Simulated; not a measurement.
bcc Fe was calculated with LDA (PAW).

Numerical settings: plane-wave cutoff 500 eV, 26×26×26 k mesh, Fermi–Dirac smearing 0.1 eV, no spin polarisation, no spin polarisation, scalar-relativistic PAW data made under PBE.

Computed at the level's own relaxed cell.

Task: Estimate the volume per atom and lattice constant a that the calculation returns.

Result: 
- volume per atom: 9.84 Å³/atom
- lattice constant a: 2.700 Å

Measured, for comparison: equilibrium volume per atom 11.61 Å³/atom, lattice constant a 2.853 Å (static lattice: zero-point anharmonic expansion removed; as tabulated in Mejia-Rodriguez and Trickey (2018), arXiv:1807.09216). Computed (rounded) less measured: equilibrium volume per atom -15.2 %, lattice constant a -5.4 %. The measured crystal is ferromagnetic, while the calculated one is held non-magnetic, which shrinks the cell; the difference is therefore not the error of LDA alone.

Static lattice: no zero-point or thermal effects.

Cost on a shared machine: roughly 70 core-seconds.

The program is an electronic-structure code.
